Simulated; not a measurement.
**Al₂H₂ (triplet): correlated methods under varied settings at distance Al1–H3 = 1.575 Å**

What do other methods and options give for Al₂H₂ (triplet) at this geometry, and how long do they take?

Method: the settings change from run to run; program: unnamed code, Gaussian basis.

20 further runs of the same task are left out: 16 that didn't finish, 4 set aside as unsound or not needed.

## (1) What is computed

The geometry derives from a PBE0/def2-TZVP stationary point (not a proven minimum). One bond is set to the value named and the two fragments are kept rigid.

4 atoms, charge 0, spin multiplicity 3.

Atoms are counted from 1 here; the program's logs count them from 0.

Bond lengths: Al1–Al2 2.300 Å, Al1–H3 1.575 Å, Al2–H4 1.575 Å. Angles: Al2–Al1–H3 180.0°, Al1–Al2–H4 180.0°.

Coordinates:

| atom | x (Å) | y (Å) | z (Å) |
| --- | --- | --- | --- |
| Al1 | 0.00000 | 0.00000 | 1.15001 |
| Al2 | 0.00000 | 0.00000 | -1.15001 |
| H3 | 0.00000 | 0.00000 | 2.72455 |
| H4 | 0.00000 | 0.00000 | -2.72455 |

## (2) MP2 on ROHF/cc-pVDZ

in.yaml

```yaml
crystal:
  periodic: [false, false, false]
  atoms:
    - {symbol: Al, position_ang: [0.000000, 0.000000, 1.150006]}
    - {symbol: Al, position_ang: [0.000000, 0.000000, -1.150006]}
    - {symbol: H, position_ang: [0.000000, 0.000000, 2.724549]}
    - {symbol: H, position_ang: [0.000000, 0.000000, -2.724549]}
basis:
  gaussian: {orbitals: cc-pVDZ}
magnetization: {spin_polarized: false, initial_magnetization: 2}
correlation: {method: mp2, electrons: outside_noble_gas}
output: {forces: true}
```

Started as:

```sh
$ dft run in.yaml --threads 1 --pin off --events-out ev --progress --plain --max-ram 2393MiB
```

Log:

```text
Functional definition: HF
  name "HF"
  cite "Fock, Z. Phys. 61, 126 (1930) doi:10.1007/BF01340294"
  parent pbe
  exchange = exact_x
  correlation = 0
448 factors; integrals over basis functions are off by at most 1.0e-3 eV
mean field evaluation 1: about -13194.4702 eV, gradient 9.1e0 eV
mean field evaluation 2: about -13194.4728 eV, gradient 9.1e0 eV
mean field evaluation 4: about -13195.2828 eV, gradient 5.1e-1 eV
mean field evaluation 8: about -13195.2851 eV, gradient 4.6e-5 eV
mean field -13195.28510693 eV, -484.9177835942 hartree, gradient 1.2e-6 eV, S^2 2.000000; 0 other end points of the search recorded, 0 dependent functions left out
mean field evaluation 16: about -13195.3646 eV, gradient 2.3e-1 eV
10 core orbitals not correlated: weight in the atoms' cores, before any rotation towards them, 1.000 or more for the frozen orbitals, at most 0.000 for the correlated occupied ones
reference -13195.28510693 eV, -484.9177835942 hartree; 5, 3 occupied and 31, 33 virtual orbitals, 448 factors
second order -2.82287732 eV of doubles, -0.03710597 eV of singles
the calculation of the forces begins
Total energy: -13198.14509022 eV, -485.0228860415 hartree
Atom 0 at     0.000000     0.000000     1.150006 Å, force     0.000000     0.000000     0.292083 eV/Å
Atom 1 at     0.000000     0.000000    -1.150006 Å, force    -0.000000    -0.000000    -0.292083 eV/Å
Atom 2 at     0.000000     0.000000     2.724549 Å, force    -0.000000     0.000000    -0.025487 eV/Å
Atom 3 at     0.000000     0.000000    -2.724549 Å, force     0.000000     0.000000     0.025487 eV/Å
Dipole moment:    -0.000000     0.000000    -0.000000 e Å
```

It took 1.8 s on 1 thread of AMD EPYC 7R43, shared host.

## (3) BCCD on UHF/STO-3G

Changes to in.yaml since step 2:

```diff
@@ -8,5 +8,4 @@
 basis:
-  gaussian: {orbitals: cc-pVDZ}
-magnetization: {spin_polarized: false, initial_magnetization: 2}
-correlation: {method: mp2, electrons: outside_noble_gas}
-output: {forces: true}
+  gaussian: {orbitals: STO-3G}
+magnetization: {spin_polarized: true, initial_magnetization: 2}
+correlation: {method: bccd, electrons: valence, diis_vectors: 2}
```

Launched as before.

Log:

```text
Functional definition: HF
  name "HF"
  cite "Fock, Z. Phys. 61, 126 (1930) doi:10.1007/BF01340294"
  parent pbe
  exchange = exact_x
  correlation = 0
211 factors; integrals over basis functions are off by at most 6.5e-5 eV
mean field evaluation 1: about -13030.7496 eV, gradient 8.7e0 eV
mean field evaluation 2: about -13030.7639 eV, gradient 8.7e0 eV
mean field evaluation 4: about -13031.6180 eV, gradient 4.6e-1 eV
mean field evaluation 8: about -13031.6207 eV, gradient 1.8e-6 eV
mean field evaluation 16: about -13031.8327 eV, gradient 6.8e-3 eV
mean field evaluation 32: about -13031.6109 eV, gradient 5.8e-2 eV
mean field evaluation 64: about -13031.6207 eV, gradient 1.4e-2 eV
mean field evaluation 96: about -13031.6236 eV, gradient 2.8e-3 eV
mean field evaluation 128: about -13030.2427 eV, gradient 5.5e-2 eV
mean field evaluation 160: about -13031.6207 eV, gradient 8.4e-3 eV
mean field evaluation 192: about -13030.0608 eV, gradient 2.3e0 eV
mean field evaluation 224: about -13030.2428 eV, gradient 2.1e-4 eV
mean field -13031.91369503 eV, -478.9139949442 hartree, gradient 1.5e-6 eV, S^2 2.040539; 12 other end points of the search recorded, 0 dependent functions left out
determinant -13031.91369503 eV, -478.9139949442 hartree, with singles and doubles -13034.57661321 eV, -479.0118553820 hartree
determinant -13031.82323299 eV, -478.9106705253 hartree, with singles and doubles -13034.57011925 eV, -479.0116167335 hartree
determinant -13031.62068318 eV, -478.9032269571 hartree, with singles and doubles -13033.68295337 eV, -478.9790139888 hartree
determinant -13030.24284820 eV, -478.8525924554 hartree, with singles and doubles -13032.08794279 eV, -478.9203984309 hartree
determinant -13031.91369503 eV, -478.9139949442 hartree, with singles and doubles -13034.57347297 eV, -479.0117399805 hartree
determinant -13031.82323299 eV, -478.9106705253 hartree, with singles and doubles -13034.57023173 eV, -479.0116208671 hartree
10 core orbitals not correlated: weight in the atoms' cores, before any rotation towards them, 0.999 or more for the frozen orbitals, at most 0.001 for the correlated occupied ones
reference -13031.91369503 eV, -478.9139949442 hartree; 5, 3 occupied and 5, 7 virtual orbitals, 211 factors
second order -1.56788956 eV of doubles, -0.00000000 eV of singles
cycle   1  -2.71554166 eV  change   -5.6e-2 eV  update   4.8e-2
cycle   2  -2.66595034 eV  change    5.0e-2 eV  update   2.0e-2
cycle   3  -2.65177800 eV  change    1.4e-2 eV  update   1.1e-2
cycle   4  -2.65109480 eV  change    6.8e-4 eV  update   5.9e-3
cycle   5  -2.65161300 eV  change   -5.2e-4 eV  update   3.1e-3
cycle   6  -2.65231895 eV  change   -7.1e-4 eV  update   1.4e-3
cycle   7  -2.65230424 eV  change    1.5e-5 eV  update   6.3e-4
cycle   8  -2.65241670 eV  change   -1.1e-4 eV  update   3.1e-4
cycle   9  -2.65246841 eV  change   -5.2e-5 eV  update   1.9e-4
cycle  10  -2.65257189 eV  change   -1.0e-4 eV  update   1.4e-4
cycle  11  -2.65263163 eV  change   -6.0e-5 eV  update   9.7e-5
cycle  12  -2.65269111 eV  change   -5.9e-5 eV  update   7.0e-5
cycle  13  -2.65272540 eV  change   -3.4e-5 eV  update   4.9e-5
cycle  14  -2.65273827 eV  change   -1.3e-5 eV  update   2.9e-5
cycle  15  -2.65273157 eV  change    6.7e-6 eV  update   1.5e-5
cycle  16  -2.65272864 eV  change    2.9e-6 eV  update   7.3e-6
WARN: the results are in doubt because among natural orbitals full CI differs from the method by -0.099 eV
Total energy: -13034.56642368 eV, -479.0114809237 hartree
In doubt: among natural orbitals full CI differs from the method by -0.099 eV
```

Wall time 1.6 s (1 thread of AMD EPYC 7R43, shared host).

From the report: ⟨S²⟩ of the determinant 2.041 (pure triplet: 2.00); correlation -2.6527 eV; largest double amplitude 0.19. Mind the lines of doubt at the end of the log.

## (4) CCSDT on ROHF/6-31G

Changes to in.yaml since step 3:

```diff
@@ -8,4 +8,4 @@
 basis:
-  gaussian: {orbitals: STO-3G}
-magnetization: {spin_polarized: true, initial_magnetization: 2}
-correlation: {method: bccd, electrons: valence, diis_vectors: 2}
+  gaussian: {orbitals: 6-31G}
+magnetization: {spin_polarized: false, initial_magnetization: 2}
+correlation: {method: ccsdt, electrons: outside_noble_gas}
```

The command is unchanged.

Log:

```text
Functional definition: HF
  name "HF"
  cite "Fock, Z. Phys. 61, 126 (1930) doi:10.1007/BF01340294"
  parent pbe
  exchange = exact_x
  correlation = 0
590 factors; integrals over basis functions are off by at most 1.3e-7 eV
mean field evaluation 1: about -13192.9120 eV, gradient 8.2e0 eV
mean field evaluation 2: about -13192.9257 eV, gradient 8.3e0 eV
mean field evaluation 4: about -13193.5585 eV, gradient 3.8e-1 eV
mean field evaluation 8: about -13193.5605 eV, gradient 2.0e-4 eV
mean field evaluation 16: about -13192.5737 eV, gradient 3.4e0 eV
mean field evaluation 32: about -13191.2693 eV, gradient 9.3e-1 eV
mean field evaluation 64: about -13191.2767 eV, gradient 3.8e-4 eV
mean field -13193.56054169 eV, -484.8544069907 hartree, gradient 2.8e-6 eV, S^2 2.000000; 5 other end points of the search recorded, 0 dependent functions left out
mean field evaluation 96: about -13193.6502 eV, gradient 8.9e-4 eV
determinant -13193.56054169 eV, -484.8544069907 hartree, with singles and doubles -13195.84021798 eV, -484.9381835491 hartree
determinant -13191.30131053 eV, -484.7713817770 hartree, with singles and doubles -13193.35956345 eV, -484.8470211763 hartree
determinant -13191.27668491 eV, -484.7704768021 hartree, with singles and doubles -13193.58016294 eV, -484.8551280583 hartree
determinant -13190.34838798 eV, -484.7363625191 hartree, with singles and doubles -13193.14577974 eV, -484.8391647699 hartree
10 core orbitals not correlated: weight in the atoms' cores, before any rotation towards them, 1.000 or more for the frozen orbitals, at most 0.000 for the correlated occupied ones
reference -13193.56054169 eV, -484.8544069907 hartree; 5, 3 occupied and 15, 17 virtual orbitals, 590 factors
second order -1.56194702 eV of doubles, -0.03834790 eV of singles
cycle   1  -2.03173777 eV  change   -4.3e-1 eV  update   7.3e-2
cycle   2  -2.32099350 eV  change   -2.9e-1 eV  update   3.6e-2
cycle   3  -2.34519436 eV  change   -2.4e-2 eV  update   1.1e-2
cycle   4  -2.35294905 eV  change   -7.8e-3 eV  update   4.8e-3
cycle   5  -2.35337552 eV  change   -4.3e-4 eV  update   1.7e-3
cycle   6  -2.35285618 eV  change    5.2e-4 eV  update   8.5e-4
cycle   7  -2.35297286 eV  change   -1.2e-4 eV  update   4.0e-4
cycle   8  -2.35326110 eV  change   -2.9e-4 eV  update   1.4e-4
cycle   9  -2.35325622 eV  change    4.9e-6 eV  update   5.6e-5
cycle  10  -2.35323392 eV  change    2.2e-5 eV  update   1.9e-5
cycle  11  -2.35323496 eV  change   -1.0e-6 eV  update   8.3e-6
cycle  12  -2.35323723 eV  change   -2.3e-6 eV  update   3.7e-6
cycle  13  -2.35323974 eV  change   -2.5e-6 eV  update   1.3e-6
cycle  14  -2.35323915 eV  change    5.9e-7 eV  update   5.0e-7
cycle  15  -2.35323869 eV  change    4.6e-7 eV  update   2.1e-7
Total energy: -13195.91378038 eV, -484.9408869175 hartree
```

Wall time 3.9 s (1 thread of AMD EPYC 7R43, shared host).

From the report: correlation -2.3532 eV; T1 0.024; largest double amplitude 0.11.

## (5) CISD/cc-pVDZ

Changes to in.yaml since step 4:

```diff
@@ -8,4 +8,6 @@
 basis:
-  gaussian: {orbitals: 6-31G}
+  gaussian: {orbitals: cc-pVDZ}
 magnetization: {spin_polarized: false, initial_magnetization: 2}
-correlation: {method: ccsdt, electrons: outside_noble_gas}
+hamiltonian: {pseudopotentials: {relativity: none}}
+correlation: {active_space: {ras: {orbitals: [3, 2, 31], electrons: 8, max_holes: 2, max_particles: 2}, fixed_orbitals: true}}
+output: {forces: true}
```

Launched as before.

Log:

```text
Functional definition: HF
  name "HF"
  cite "Fock, Z. Phys. 61, 126 (1930) doi:10.1007/BF01340294"
  parent pbe
  exchange = exact_x
  correlation = 0
448 factors; integrals over basis functions are off by at most 1.0e-3 eV
mean field evaluation 1: about -13194.4702 eV, gradient 9.1e0 eV
mean field evaluation 2: about -13194.4728 eV, gradient 9.1e0 eV
mean field evaluation 4: about -13195.2828 eV, gradient 5.1e-1 eV
mean field evaluation 8: about -13195.2851 eV, gradient 4.6e-5 eV
mean field -13195.28510693 eV, -484.9177835942 hartree, gradient 1.2e-6 eV, S^2 2.000000; 0 other end points of the search recorded, 0 dependent functions left out
reference -13195.28510693 eV, -484.9177835942 hartree; 15, 13 occupied and 31, 33 virtual orbitals, 448 factors
state -13198.75938179 eV, -485.0454608402 hartree
the calculation of the forces begins
Total energy: -13198.75938179 eV, -485.0454608402 hartree
Atom 0 at     0.000000     0.000000     1.150006 Å, force     0.000000     0.000000     0.258140 eV/Å
Atom 1 at     0.000000     0.000000    -1.150006 Å, force    -0.000000    -0.000000    -0.258140 eV/Å
Atom 2 at     0.000000     0.000000     2.724549 Å, force    -0.000000     0.000000    -0.000775 eV/Å
Atom 3 at     0.000000     0.000000    -2.724549 Å, force     0.000000     0.000000     0.000775 eV/Å
Dipole moment:    -0.000000     0.000000    -0.000000 e Å
```

Wall time 3.8 s (1 thread of AMD EPYC 7R43, shared host).

From the report: 10,608 determinants.

## (6) BCCD/def2-SVP

in.yaml

```yaml
crystal:
  periodic: [false, false, false]
  atoms:
    - {symbol: Al, position_ang: [0.000000, 0.000000, 1.150006]}
    - {symbol: Al, position_ang: [0.000000, 0.000000, -1.150006]}
    - {symbol: H, position_ang: [0.000000, 0.000000, 2.724549]}
    - {symbol: H, position_ang: [0.000000, 0.000000, -2.724549]}
basis:
  gaussian: {orbitals: def2-SVP}
magnetization: {spin_polarized: true, initial_magnetization: 2}
hamiltonian: {xc: {name: PBE0}}
correlation: {method: bccd, electrons: valence}
scf: {lower_state_search: light}
```

Launched as before.

Log:

```text
Functional definition: PBE0
  name "PBE0"
  cite "Adamo & Barone, J. Chem. Phys. 110, 6158 (1999) doi:10.1063/1.478522"
  cite "Perdew, Burke & Ernzerhof, Phys. Rev. Lett. 77, 3865 (1996) doi:10.1103/PhysRevLett.77.3865"
  parent pbe
  parameter a = 0.25
  parameter kappa = 0.804
  parameter beta = 0.06672455060314922
  exchange = (1 - a)*pbe_x(kappa = kappa, mu = beta*pi^2/3) + a*exact_x
  correlation = pbe_c(beta = beta)
422 factors; integrals over basis functions are off by at most 1.1e-3 eV
mean field evaluation 1: about -13212.8818 eV, gradient 5.3e0 eV
mean field evaluation 2: about -13212.9254 eV, gradient 5.2e0 eV
mean field evaluation 4: about -13213.1906 eV, gradient 5.0e-1 eV
mean field evaluation 8: about -13213.1943 eV, gradient 5.2e-3 eV
mean field evaluation 16: about -13213.1943 eV, gradient 2.1e-6 eV
mean field -13213.19426272 eV, -485.5759329301 hartree, gradient 2.0e-6 eV, S^2 2.008915; 0 other end points of the search recorded, 0 dependent functions left out
10 core orbitals not correlated: weight in the atoms' cores, before any rotation towards them, 1.000 or more for the frozen orbitals, at most 0.000 for the correlated occupied ones
reference -13190.72427870 eV, -484.7501762480 hartree; 5, 3 occupied and 31, 33 virtual orbitals, 422 factors
second order -2.89258860 eV of doubles, -0.13057635 eV of singles
cycle   1  -3.49369498 eV  change   -4.7e-1 eV  update   6.0e-2
cycle   2  -3.67236408 eV  change   -1.8e-1 eV  update   2.1e-2
cycle   3  -3.68781362 eV  change   -1.5e-2 eV  update   6.5e-3
cycle   4  -3.68929081 eV  change   -1.5e-3 eV  update   2.8e-3
cycle   5  -3.68908000 eV  change    2.1e-4 eV  update   9.8e-4
cycle   6  -3.68899713 eV  change    8.3e-5 eV  update   4.0e-4
cycle   7  -3.68907317 eV  change   -7.6e-5 eV  update   1.5e-4
cycle   8  -3.68912087 eV  change   -4.8e-5 eV  update   5.0e-5
cycle   9  -3.68911757 eV  change    3.3e-6 eV  update   1.7e-5
cycle  10  -3.68911489 eV  change    2.7e-6 eV  update   6.2e-6
Total energy: -13194.41339358 eV, -484.8857487195 hartree
```

Wall time 3.8 s (1 thread of AMD EPYC 7R43, shared host).

From the report: ⟨S²⟩ of the determinant 2.009 (pure triplet: 2.00); correlation -3.6891 eV; largest double amplitude 0.09.

## (7) BCCD/cc-pVDZ

in.yaml

```yaml
crystal:
  periodic: [false, false, false]
  atoms:
    - {symbol: Al, position_ang: [0.000000, 0.000000, 1.150006]}
    - {symbol: Al, position_ang: [0.000000, 0.000000, -1.150006]}
    - {symbol: H, position_ang: [0.000000, 0.000000, 2.724549]}
    - {symbol: H, position_ang: [0.000000, 0.000000, -2.724549]}
basis:
  gaussian: {orbitals: cc-pVDZ}
magnetization: {spin_polarized: false, initial_magnetization: 2}
hamiltonian: {xc: {name: r2SCAN}}
correlation: {method: bccd, electrons: outside_noble_gas}
accuracy: high
output: {forces: true}
```

Launched as before.

Log:

```text
Functional definition: r2SCAN
  name "r2SCAN"
  cite "Furness, Kaplan, Ning, Perdew & Sun, J. Phys. Chem. Lett. 11, 8208 (2020) doi:10.1021/acs.jpclett.0c02405"
  cite "Furness, Kaplan, Ning, Perdew & Sun, J. Phys. Chem. Lett. 11, 9248 (2020) doi:10.1021/acs.jpclett.0c03077"
  parent r2scan
  parameter k0 = 0.174
  parameter k1 = 0.065
  parameter a1 = 4.9479
  exchange = r2scan_x(k0 = k0, k1 = k1, a1 = a1)
  correlation = r2scan_c
896 factors; integrals over basis functions are off by at most 3.1e-9 eV
mean field evaluation 1: about -13221.6994 eV, gradient 9.3e0 eV
mean field evaluation 2: about -13221.6937 eV, gradient 9.3e0 eV
mean field evaluation 4: about -13222.1394 eV, gradient 1.1e0 eV
mean field evaluation 8: about -13222.1481 eV, gradient 2.1e-4 eV
mean field evaluation 16: about -13222.1481 eV, gradient 4.1e-8 eV
mean field -13222.14809015 eV, -485.9049800190 hartree, gradient 2.8e-8 eV, S^2 2.000000; 0 other end points of the search recorded, 0 dependent functions left out
10 core orbitals not correlated: weight in the atoms' cores, before any rotation towards them, 1.000 or more for the frozen orbitals, at most 0.000 for the correlated occupied ones
reference -13195.00824964 eV, -484.9076092763 hartree; 5, 3 occupied and 31, 33 virtual orbitals, 896 factors
second order -3.00532832 eV of doubles, -0.18055919 eV of singles
cycle   1  -3.70768519 eV  change   -5.2e-1 eV  update   6.1e-2
cycle   2  -3.88592627 eV  change   -1.8e-1 eV  update   2.1e-2
cycle   3  -3.90093778 eV  change   -1.5e-2 eV  update   6.5e-3
cycle   4  -3.90219927 eV  change   -1.3e-3 eV  update   2.8e-3
cycle   5  -3.90158583 eV  change    6.1e-4 eV  update   8.9e-4
cycle   6  -3.90128734 eV  change    3.0e-4 eV  update   3.0e-4
cycle   7  -3.90127048 eV  change    1.7e-5 eV  update   9.7e-5
cycle   8  -3.90128191 eV  change   -1.1e-5 eV  update   3.0e-5
cycle   9  -3.90127128 eV  change    1.1e-5 eV  update   1.1e-5
cycle  10  -3.90126767 eV  change    3.6e-6 eV  update   4.1e-6
cycle  11  -3.90126758 eV  change    9.4e-8 eV  update   1.6e-6
cycle  12  -3.90126761 eV  change   -3.5e-8 eV  update   5.5e-7
cycle  13  -3.90126759 eV  change    2.2e-8 eV  update   2.1e-7
cycle  14  -3.90126745 eV  change    1.4e-7 eV  update   7.8e-8
cycle  15  -3.90126738 eV  change    6.2e-8 eV  update   3.0e-8
cycle  16  -3.90126738 eV  change    7.4e-9 eV  update   1.9e-8
cycle  17  -3.90126718 eV  change    2.0e-7 eV  update   9.2e-8
cycle  18  -3.90126713 eV  change    5.0e-8 eV  update   3.3e-8
cycle  19  -3.90126712 eV  change    8.8e-9 eV  update   1.0e-8
cycle  20  -3.90126712 eV  change   2.0e-10 eV  update   4.0e-9
cycle  21  -3.90126712 eV  change  -3.0e-12 eV  update   1.3e-9
cycle  22  -3.90126712 eV  change  -8.9e-11 eV  update  4.9e-10
the calculation of the forces begins
Total energy: -13198.90951675 eV, -485.0509781985 hartree
Atom 0 at     0.000000     0.000000     1.150006 Å, force    -0.000000    -0.000000     0.286605 eV/Å
Atom 1 at     0.000000     0.000000    -1.150006 Å, force     0.000000     0.000000    -0.286605 eV/Å
Atom 2 at     0.000000     0.000000     2.724549 Å, force    -0.000000    -0.000000     0.047849 eV/Å
Atom 3 at     0.000000     0.000000    -2.724549 Å, force     0.000000     0.000000    -0.047849 eV/Å
Dipole moment:     0.000000    -0.000000    -0.000000 e Å
```

It took 33 s on 1 thread of AMD EPYC 7R43, shared host; peak memory 0.29 GiB.

From the report: correlation -3.9013 eV; largest double amplitude 0.08.

## (8) All runs side by side


| level | correlated | functions | energy (eV) | from UCCSDT(Q) (meV) | time |
| --- | --- | --- | --- | --- | --- |
| MP2 on ROHF/cc-pVDZ | outside noble gas | 46 | -13198.1451 | 1002.6 | 1.8 s |
| BCCD on UHF/STO-3G † | valence | 20 | -13034.5664 |  | 1.6 s |
| CCSDT on ROHF/6-31G | outside noble gas | 30 | -13195.9138 |  | 3.9 s |
| CISD/cc-pVDZ | outside noble gas | 46 | -13198.7594 |  | 3.8 s |
| BCCD/def2-SVP (on PBE0 orbitals) | valence | 46 | -13194.4134 |  | 3.8 s |
| BCCD/cc-pVDZ (on r2SCAN orbitals) | outside noble gas | 46 | -13198.9095 | 238.2 | 33 s |

## (9) Results

| quantity | value |
| --- | --- |
| runs | 6 |
| quickest | BCCD on UHF/STO-3G †, 1.6 s |
| slowest | BCCD/cc-pVDZ (on r2SCAN orbitals), 33 s |

What this shows: Total energies in different bases, with other cores or another treatment of relativity can't be set against each other. BCCD/cc-pVDZ (on r2SCAN orbitals) took 20 times as long as BCCD on UHF/STO-3G †; the jobs differ in more than the method. Among the correlated runs with a miss given, it spans +238 to +1003 meV. Cores frozen from Kohn-Sham orbitals shift the total energy.
